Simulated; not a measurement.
**O2 (singlet): from Hartree-Fock to the top rungs, cc-pVDZ**

Aim: climb from Hartree-Fock through coupled cluster and multireference methods for O2 (singlet) at one geometry and basis, and see what each rung misses.

Computed with an electronic-structure code, Gaussian basis. Level: cc-pVDZ, core rule «outside noble gas», up to 2 orbitals frozen.

To be run: UHF; CCSD(T) on RHF; CCSD(T) on UHF; BCCD(T) on RHF; CISD; CCSDT(Q) on RHF; CCSDT(Q) on UHF; CISDTQ; CCSDTQ on RHF; CASSCF and MRCISD+Q, 12 electrons in 8 orbitals; CASSCF and NEVPT2, 12 electrons in 8 orbitals.

15 further runs of the same task are left out: 5 that didn't finish, 10 set aside as unsound or not needed.

### 1 The system

The geometry is a PBE0/def2-TZVP stationary point (not a proven minimum).

2 atoms, charge 0, spin multiplicity 1.

Atoms are counted from 1 here; the program's logs count them from 0.

Bond lengths: O1–O2 1.193 Å.

Geometry (Å):

```mol
O2
  3D, bonds by distance, orders not assigned

  2  1  0  0  0  0  0  0  0  0999 V2000
    0.0000    0.0000    0.0000 O   0  0
    0.0000    0.0000    1.1930 O   0  0
  1  2  8  0
M  END
```

In the tables R marks a restricted determinant and U an unrestricted one; 'valence' is the active space of 12 electrons in 8 orbitals; energies count from the table's Hartree-Fock row.

### 2 UHF

Contents of in.yaml:

```yaml
crystal:
  periodic: [false, false, false]
  atoms:
    - {symbol: O, position_ang: [0.000000, 0.000000, 0.000000]}
    - {symbol: O, position_ang: [0.000000, 0.000000, 1.192971]}
basis:
  gaussian: {orbitals: cc-pVDZ}
magnetization: {spin_polarized: true, initial_magnetization: 0}
hamiltonian: {xc: hf}
output: {orbitals: {seedname: orbitals}}
```

On the command line:

```
$ dft run in.yaml --threads 1 --pin off --events-out ev --progress --plain --max-ram 2502MiB
```

The log of the run:

```text
Functional definition: HF
  name "HF"
  cite "Fock, Z. Phys. 61, 126 (1930) doi:10.1007/BF01340294"
  parent pbe
  exchange = exact_x
  correlation = 0
261 factors; integrals over basis functions are off by at most 1.1e-3 eV
mean field evaluation 1: about -4068.7775 eV, gradient 1.3e1 eV
mean field evaluation 2: about -4068.7799 eV, gradient 1.3e1 eV
mean field evaluation 4: about -4069.3307 eV, gradient 7.1e-1 eV
mean field evaluation 8: about -4069.3337 eV, gradient 8.8e-5 eV
mean field evaluation 16: about -4070.7831 eV, gradient 4.6e0 eV
mean field evaluation 32: about -4068.2751 eV, gradient 1.5e1 eV
mean field evaluation 64: about -4070.7960 eV, gradient 1.4e0 eV
mean field evaluation 96: about -4070.8622 eV, gradient 1.3e0 eV
mean field -4070.89215863 eV, -149.6025274798 hartree, gradient 1.4e-5 eV, S^2 1.016078; 8 other end points of the search recorded, 0 dependent functions left out
reference -4070.89215863 eV, -149.6025274798 hartree; 8, 8 occupied and 20, 20 virtual orbitals, 261 factors
Total energy: -4070.89215863 eV, -149.6025274798 hartree
```

It took 0.3 s on 1 thread of Arm Neoverse V1, shared host.

From the report: ⟨S²⟩ of the determinant 1.016 (pure singlet: 0.00). The determinant is far from a pure spin state, so its energy mixes those of several spin states (harmless only where they are near-degenerate, as at dissociation).

The unrestricted solution breaks the spin symmetry, so the restricted determinant is unstable here.

### 3 CCSD(T) on RHF

Contents of in.yaml:

```yaml
crystal:
  periodic: [false, false, false]
  atoms:
    - {symbol: O, position_ang: [0.000000, 0.000000, 0.000000]}
    - {symbol: O, position_ang: [0.000000, 0.000000, 1.192971]}
basis:
  gaussian: {orbitals: cc-pVDZ}
magnetization: {spin_polarized: false}
correlation: {method: ccsd_t, electrons: outside_noble_gas}
output: {forces: true}
```

The command is unchanged.

The log of the run (excerpt; [...] marks lines left out):

```text
Functional definition: HF
  name "HF"
  cite "Fock, Z. Phys. 61, 126 (1930) doi:10.1007/BF01340294"
  parent pbe
[...]
261 factors; integrals over basis functions are off by at most 1.1e-3 eV
[...]
mean field -4069.33373032 eV, -149.5452562959 hartree, gradient 1.3e-6 eV, S^2 0.000000; 2 other end points of the search recorded, 0 dependent functions left out; unrestricted orbitals would lower it
unrestricted determinant -4070.89215862 eV, -149.6025274796 hartree, S^2 1.0161
2 core orbitals not correlated: weight in the atoms' cores, before any rotation towards them, 1.000 or more for the frozen orbitals, at most 0.000 for the correlated occupied ones
reference -4069.33373032 eV, -149.5452562959 hartree; 6, 6 occupied and 20, 20 virtual orbitals, 261 factors
second order -10.15788017 eV of doubles, -0.00000000 eV of singles
cycle   1  -9.77121842 eV  change    3.9e-1 eV  update   7.9e-2
[...]
cycle  11  -10.25057081 eV  change    3.2e-6 eV  update   1.9e-6
perturbative correction -0.36295936 eV, -0.0133385105 hartree
[...]
Total energy: -4079.94726050 eV, -149.9352963356 hartree
Atom 0 at     0.000000     0.000000     0.000000 Å, force     0.000000     0.000000    -2.821444 eV/Å
Atom 1 at     0.000000     0.000000     1.192971 Å, force    -0.000000     0.000000     2.821444 eV/Å
Dipole moment:     0.000000    -0.000000     0.000000 e Å
```

It took 0.48 s on 1 thread of Arm Neoverse V1, shared host.

From the report: correlation -10.6135 eV; T1 0.012; largest double amplitude 0.18.

### 4 CCSD(T) on UHF

Edit in.yaml of step 3 so:

```diff
@@ -7,3 +7,3 @@
   gaussian: {orbitals: cc-pVDZ}
-magnetization: {spin_polarized: false}
+magnetization: {spin_polarized: true, initial_magnetization: 0}
 correlation: {method: ccsd_t, electrons: outside_noble_gas}
```

Launched as before.

The log of the run (excerpt; [...] marks lines left out):

```text
Functional definition: HF
  name "HF"
  cite "Fock, Z. Phys. 61, 126 (1930) doi:10.1007/BF01340294"
  parent pbe
[...]
261 factors; integrals over basis functions are off by at most 1.1e-3 eV
[...]
mean field -4070.89215863 eV, -149.6025274798 hartree, gradient 7.0e-6 eV, S^2 1.016078; 15 other end points of the search recorded, 0 dependent functions left out
determinant -4070.89215863 eV, -149.6025274798 hartree, with singles and doubles -4080.51823182 eV, -149.9562791449 hartree
determinant -4070.87174805 eV, -149.6017774048 hartree, with singles and doubles -4080.52706561 eV, -149.9566037806 hartree
determinant -4069.78765584 eV, -149.5619377508 hartree, with singles and doubles -4079.55108276 eV, -149.9207370724 hartree
determinant -4069.33373032 eV, -149.5452562959 hartree, with singles and doubles -4079.57939991 eV, -149.9217777085 hartree
determinant -4070.89215863 eV, -149.6025274798 hartree, with singles and doubles -4080.53217772 eV, -149.9567916471 hartree
determinant -4070.87174805 eV, -149.6017774048 hartree, with singles and doubles -4080.53478515 eV, -149.9568874686 hartree
2 core orbitals not correlated: weight in the atoms' cores, before any rotation towards them, 1.000 or more for the frozen orbitals, at most 0.000 for the correlated occupied ones
reference -4070.87174805 eV, -149.6017774048 hartree; 6, 6 occupied and 20, 20 virtual orbitals, 261 factors
second order -9.52731787 eV of doubles, -0.00000000 eV of singles
cycle   1  -9.66304123 eV  change   -4.1e-6 eV  update   8.5e-7
perturbative correction -0.34252103 eV, -0.0125874156 hartree
WARN: the results are in doubt because among natural orbitals full CI differs from the method by +0.789 eV
[...]
Total energy: -4080.87731031 eV, -149.9694750359 hartree
Atom 0 at     0.000000     0.000000     0.000000 Å, force    -0.000000    -0.000000    -1.997208 eV/Å
Atom 1 at     0.000000     0.000000     1.192971 Å, force     0.000000     0.000000     1.997208 eV/Å
Dipole moment:     0.000000    -0.000000    -0.000000 e Å
In doubt: among natural orbitals full CI differs from the method by +0.789 eV
```

Run time: 1.9 s. Hardware: 1 thread of Arm Neoverse V1, shared host.

From the report: ⟨S²⟩ of the determinant 1.018 (pure singlet: 0.00); correlation -10.0056 eV; T1 0.012; largest double amplitude 0.12. The determinant is far from a pure spin state, so its energy mixes those of several spin states (harmless only where they are near-degenerate, as at dissociation). The program marks this result as in doubt; its last lines say why.

### 5 BCCD(T) on RHF

Contents of in.yaml:

```yaml
crystal:
  periodic: [false, false, false]
  atoms:
    - {symbol: O, position_ang: [0.000000, 0.000000, 0.000000]}
    - {symbol: O, position_ang: [0.000000, 0.000000, 1.192971]}
basis:
  gaussian: {orbitals: cc-pVDZ}
magnetization: {spin_polarized: false}
correlation: {method: bccd_t, electrons: outside_noble_gas}
```

Same command.

The log of the run (excerpt; [...] marks lines left out):

```text
Functional definition: HF
  name "HF"
  cite "Fock, Z. Phys. 61, 126 (1930) doi:10.1007/BF01340294"
  parent pbe
[...]
261 factors; integrals over basis functions are off by at most 1.1e-3 eV
[...]
mean field -4069.33373032 eV, -149.5452562959 hartree, gradient 1.3e-6 eV, S^2 0.000000; 2 other end points of the search recorded, 0 dependent functions left out; unrestricted orbitals would lower it
unrestricted determinant -4070.89215862 eV, -149.6025274796 hartree, S^2 1.0161
2 core orbitals not correlated: weight in the atoms' cores, before any rotation towards them, 1.000 or more for the frozen orbitals, at most 0.000 for the correlated occupied ones
reference -4069.33373032 eV, -149.5452562959 hartree; 6, 6 occupied and 20, 20 virtual orbitals, 261 factors
second order -10.15788017 eV of doubles, -0.00000000 eV of singles
cycle   1  -9.77922587 eV  change    3.8e-1 eV  update   7.9e-2
[...]
cycle  11  -10.22860734 eV  change    2.1e-6 eV  update   2.5e-6
perturbative correction -0.38230470 eV, -0.0140494385 hartree
Total energy: -4079.94464236 eV, -149.9352001208 hartree
```

It took 0.39 s on 1 thread of Arm Neoverse V1, shared host.

From the report: correlation -10.6109 eV; largest double amplitude 0.18.

### 6 CISD

Contents of in.yaml:

```yaml
crystal:
  periodic: [false, false, false]
  atoms:
    - {symbol: O, position_ang: [0.000000, 0.000000, 0.000000]}
    - {symbol: O, position_ang: [0.000000, 0.000000, 1.192971]}
basis:
  gaussian: {orbitals: cc-pVDZ}
correlation: {active_space: {ras: {orbitals: [6, 0, 20], electrons: 12, max_holes: 2, max_particles: 2}, fixed_orbitals: true}}
```

The command is unchanged.

The log of the run:

```text
Functional definition: HF
  name "HF"
  cite "Fock, Z. Phys. 61, 126 (1930) doi:10.1007/BF01340294"
  parent pbe
  exchange = exact_x
  correlation = 0
261 factors; integrals over basis functions are off by at most 1.1e-3 eV
mean field evaluation 1: about -4068.7775 eV, gradient 1.8e1 eV
mean field evaluation 2: about -4068.7799 eV, gradient 1.8e1 eV
mean field evaluation 4: about -4069.3307 eV, gradient 1.0e0 eV
mean field evaluation 8: about -4069.3337 eV, gradient 1.2e-4 eV
mean field evaluation 16: about -4069.3337 eV, gradient 5.1e-5 eV
mean field -4069.33373032 eV, -149.5452562959 hartree, gradient 1.3e-6 eV, S^2 0.000000; 2 other end points of the search recorded, 0 dependent functions left out
reference -4069.33373032 eV, -149.5452562959 hartree; 8, 8 occupied and 20, 20 virtual orbitals, 261 factors
state -4078.83309733 eV, -149.8943515943 hartree
Total energy: -4078.83309733 eV, -149.8943515943 hartree
```

It took 1.1 s on 1 thread of Arm Neoverse V1, shared host.

From the report: 2,689 determinants.

### 7 CCSDT(Q) on RHF

Contents of in.yaml:

```yaml
crystal:
  periodic: [false, false, false]
  atoms:
    - {symbol: O, position_ang: [0.000000, 0.000000, 0.000000]}
    - {symbol: O, position_ang: [0.000000, 0.000000, 1.192971]}
basis:
  gaussian: {orbitals: cc-pVDZ}
magnetization: {spin_polarized: false}
correlation: {method: ccsdt_q, electrons: outside_noble_gas}
```

Same command.

The log of the run (excerpt; [...] marks lines left out):

```text
Functional definition: HF
  name "HF"
  cite "Fock, Z. Phys. 61, 126 (1930) doi:10.1007/BF01340294"
  parent pbe
[...]
438 factors; integrals over basis functions are off by at most 7.6e-8 eV
[...]
mean field -4069.33376361 eV, -149.5452575190 hartree, gradient 1.2e-6 eV, S^2 0.000000; 2 other end points of the search recorded, 0 dependent functions left out; unrestricted orbitals would lower it
[...]
unrestricted determinant -4070.89219460 eV, -149.6025288017 hartree, S^2 1.0161
2 core orbitals not correlated: weight in the atoms' cores, before any rotation towards them, 1.000 or more for the frozen orbitals, at most 0.000 for the correlated occupied ones
reference -4069.33376361 eV, -149.5452575190 hartree; 6, 6 occupied and 20, 20 virtual orbitals, 438 factors
second order -10.15790750 eV of doubles, -0.00000000 eV of singles
cycle   1  -9.77122566 eV  change    3.9e-1 eV  update   9.1e-2
[...]
cycle  20  -10.77382649 eV  change    1.7e-7 eV  update   6.4e-8
perturbative correction -0.19349737 eV, -0.0071108973 hartree
WARN: these amplitudes may be one of several solutions (largest doubles amplitude 0.68, level shift 0.00 eV)
Total energy: -4080.30108747 eV, -149.9482992370 hartree
```

Run time: 2.3 s. Hardware: 1 thread of Arm Neoverse V1, shared host.

From the report: correlation -10.9673 eV; T1 0.011; largest double amplitude 0.68. The report flags that the cluster equations may have other roots.

(Continued in part 2 of 2.)
